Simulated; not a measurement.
A calculation on rock-salt YN returned lattice constant a 4.929 Å, bulk modulus 159 GPa, cohesive energy 6.67 eV/atom.

For reference: lattice constant a 4.877 Å (measured, temperature not stated, no zero-point or thermal correction; as tabulated in Soto et al. (2007), arXiv:cond-mat/0703568).

Problem. Which level of theory produced these numbers?
(A) BLYP
(B) rVV10
(C) revPBE
(D) LDA

Solution. B, rVV10

The others give: LDA 4.820 Å, 182 GPa, 7.43 eV/atom; BLYP 4.955 Å, 151 GPa, 5.98 eV/atom; revPBE 4.930 Å, 152 GPa, 6.03 eV/atom.

Unless a cell is named, each level is at its own relaxed cell (BLYP 15.20, LDA 14.00, revPBE 14.98, rVV10 14.97 Å³/atom).

The program's density-functional and Hartree–Fock values are scalar-relativistic unless marked +SOC, with PAW data made under PBE.
